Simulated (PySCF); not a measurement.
All values below come from r2SCAN-D4/def2-TZVP run with PySCF.

```python
import json, numpy as np
from pyscf import gto, dft
from fastk import lowrank_exchange
atoms = """
F      1.508605    -0.262082    -0.317214
Si    -0.000000    -0.000000     0.000000
F     -0.216436     1.522766     0.282022
F     -0.872672    -0.432735    -1.223268
F     -0.419498    -0.827950     1.258459
"""
def scf(charge, spin, dm0=None):
    mol = gto.M(atom=atoms, basis='def2-tzvp', ecp={}, charge=charge, spin=spin, verbose=4, max_memory=5040)
    mf = dft.KS(mol, xc='r2scan').density_fit(auxbasis="def2-universal-jkfit")
    mf.disp = 'd4'
    mf.grids.level = 4
    mf.conv_tol = 1e-8
    mf.max_cycle = 60
    mf.kernel(dm0)
    if not mf.converged:
        mf = mf.newton().run(mf.mo_coeff, mf.mo_occ).undo_soscf()
    return mf
mf = scf(0, 0)
lowrank_exchange(mf)  # same exchange matrices as the stock routine, built faster for response steps
e, occ = np.ravel(mf.mo_energy), np.ravel(mf.mo_occ)
ev = 27.211386245988
occupied, empty = np.sort(e[occ > 0]) * ev, np.sort(e[occ == 0]) * ev
print("highest occupied levels (eV):", np.round(occupied[-6:], 3))
print("lowest empty levels (eV):", np.round(empty[:6], 3))
res = dict(converged=bool(mf.converged), energy=mf.e_tot, dispersion=float(mf.get_dispersion()) if mf.do_disp() else 0.0, nlc=bool(mf.do_nlc()), nao=mf.mol.nao, cycles=mf.cycles,
           occupied=occupied[-8:].tolist(), empty=empty[:8].tolist(), dipole=mf.dip_moment().tolist(), s2=float(mf.spin_square()[0]),
           mulliken=mf.mulliken_pop(verbose=3)[1].tolist(), meta_lowdin=mf.mulliken_meta(verbose=3)[1].tolist())
mf.grids = dft.gen_grid.Grids(mf.mol).set(level=2).build()  # coarser grid for the response steps
for singlet, n in ((True, 6), (False, 3)):
    td = mf.TDA(); td.singlet = singlet; td.nstates = n; td.conv_tol = 1e-4; td.kernel(); td.analyze(verbose=3)
    res["singlets" if singlet else "triplets"] = dict(e=(td.e * ev).tolist(), converged=np.ravel(td.converged).tolist(), f=td.oscillator_strength().tolist() if singlet else None)
json.dump(res, open("result.json", "w"))
```

Output (fastk is a local helper that only speeds up exchange builds; the second block of atomic charges is the meta-Löwdin one):

```
nuclear repulsion = 271.27436187454
number of shells = 57
number of NR pGTOs = 247
number of NR cGTOs = 161
basis = def2-tzvp
ecp = {}

******** <class 'pyscf.df.df_jk.DFRKS'> ********
method = DFRKS
initial guess = minao
damping factor = 0
level_shift factor = 0
DIIS = <class 'pyscf.scf.diis.CDIIS'>
diis_start_cycle = 1
diis_space = 8
diis_damp = 0
SCF conv_tol = 1e-08
SCF conv_tol_grad = None
SCF max_cycles = 60
direct_scf = False
XC library pyscf.dft.libxc version 7.1.2
    S. Lehtola, C. Steigemann, M. J. T. Oliveira, and M. A. L. Marques,  SoftwareX 7, 1–5 (2018)
XC functionals = r2scan
    J. W. Furness, A. D. Kaplan, J. Ning, J. P. Perdew, and J. Sun,  J. Phys. Chem. Lett. 11, 8208–8215 (2020)
    J. W. Furness, A. D. Kaplan, J. Ning, J. P. Perdew, and J. Sun,  J. Phys. Chem. Lett. 11, 9248–9248 (2020)
    J. W. Furness, A. D. Kaplan, J. Ning, J. P. Perdew, and J. Sun,  J. Phys. Chem. Lett. 11, 8208–8215 (2020)
    J. W. Furness, A. D. Kaplan, J. Ning, J. P. Perdew, and J. Sun,  J. Phys. Chem. Lett. 11, 9248–9248 (2020)
radial grids:
    Treutler-Ahlrichs [JCP 102, 346 (1995); DOI:10.1063/1.469408] (M4) radial grids

becke partition: Becke, JCP 88, 2547 (1988); DOI:10.1063/1.454033
grids dens level: 4
symmetrized grids: False
small_rho_cutoff = 0
Initial guess from minao.
tot grids = 144264
Calc dispersion correction with DFTD4.
Parameters: xc=r2scan, atm=True
init E= -689.631662721605
  HOMO = -0.49684711526095  LUMO = -0.0344274422019097  gap/eV = 12.58308
cycle= 1 E= -689.014167024792  delta_E= 0.617  |g|= 1.01  |ddm|=  2.3
  HOMO = -0.306359227308577  LUMO = 0.0244700635209725  gap/eV = 9.00232
cycle= 2 E= -688.761733588325  delta_E= 0.252  |g|= 1.68  |ddm|= 1.14
  HOMO = -0.408939849948128  LUMO = 0.00427500965942329  gap/eV = 11.24415
cycle= 3 E= -689.158140215054  delta_E= -0.396  |g|= 0.0202  |ddm|= 0.718
  HOMO = -0.409886202963224  LUMO = 0.00246884669233793  gap/eV = 11.22075
cycle= 4 E= -689.158188438988  delta_E= -4.82e-05  |g|= 0.00829  |ddm|= 0.0193
  HOMO = -0.409476029856428  LUMO = 0.00324738805206692  gap/eV = 11.23078
cycle= 5 E= -689.158198974441  delta_E= -1.05e-05  |g|= 0.00139  |ddm|= 0.00634
  HOMO = -0.409726136729703  LUMO = 0.00305420562155945  gap/eV = 11.23233
cycle= 6 E= -689.158199226232  delta_E= -2.52e-07  |g|= 0.000282  |ddm|= 0.000829
  HOMO = -0.409719725018444  LUMO = 0.00307003525374938  gap/eV = 11.23258
cycle= 7 E= -689.15819923331  delta_E= -7.08e-09  |g|= 3.18e-05  |ddm|= 0.000178
  HOMO = -0.409716792665299  LUMO = 0.00306898850632109  gap/eV = 11.23247
Extra cycle  E= -689.158199233108  delta_E= 2.02e-10  |g|= 5.04e-05  |ddm|= 4.25e-05
converged SCF energy = -689.158199233108
highest occupied levels (eV): [-12.133 -12.133 -12.133 -11.149 -11.149 -11.149]
lowest empty levels (eV): [0.084 2.179 2.179 2.179 5.771 5.771]
Calc dispersion correction with DFTD4.
Parameters: xc=r2scan, atm=True
Dipole moment(X, Y, Z, Debye):  0.00000, -0.00003,  0.00001
 ** Mulliken atomic charges  **
charge of    0F =     -0.26876
charge of    1Si =      1.07504
charge of    2F =     -0.26876
charge of    3F =     -0.26876
charge of    4F =     -0.26876
 ** Mulliken atomic charges  **
charge of    0F =     -0.47589
charge of    1Si =      1.90357
charge of    2F =     -0.47590
charge of    3F =     -0.47589
charge of    4F =     -0.47589
tot grids = 58344

******** <class 'pyscf.tdscf.rks.TDA'> for <class 'pyscf.df.df_jk.DFRKS'> ********
nstates = 6 singlet
deg_eia_thresh = 1.000e-03
wfnsym = None
conv_tol = 0.0001
eigh lindep = 1e-12
eigh level_shift = 0
eigh max_cycle = 100

Excitation energies (eV)
[11.23053841 11.23064871 11.23088623 12.40057425 12.40059124 12.40063785]

** Singlet excitation energies and oscillator strengths **
Excited State   1:     11.23054 eV    110.40 nm  f=0.0000
Excited State   2:     11.23065 eV    110.40 nm  f=0.0000
Excited State   3:     11.23089 eV    110.40 nm  f=0.0000
Excited State   4:     12.40057 eV     99.98 nm  f=0.1348
Excited State   5:     12.40059 eV     99.98 nm  f=0.1348
Excited State   6:     12.40064 eV     99.98 nm  f=0.1348

******** <class 'pyscf.tdscf.rks.TDA'> for <class 'pyscf.df.df_jk.DFRKS'> ********
nstates = 3 triplet
deg_eia_thresh = 1.000e-03
wfnsym = None
conv_tol = 0.0001
eigh lindep = 1e-12
eigh level_shift = 0
eigh max_cycle = 100

Excitation energies (eV)
[10.87316402 10.87414744 10.87480581]

** Triplet excitation energies and oscillator strengths **
Excited State   1:     10.87316 eV    114.03 nm  f=0.0000
Excited State   2:     10.87415 eV    114.02 nm  f=0.0000
Excited State   3:     10.87481 eV    114.01 nm  f=0.0000
```

Cost: very roughly 100 core-seconds.
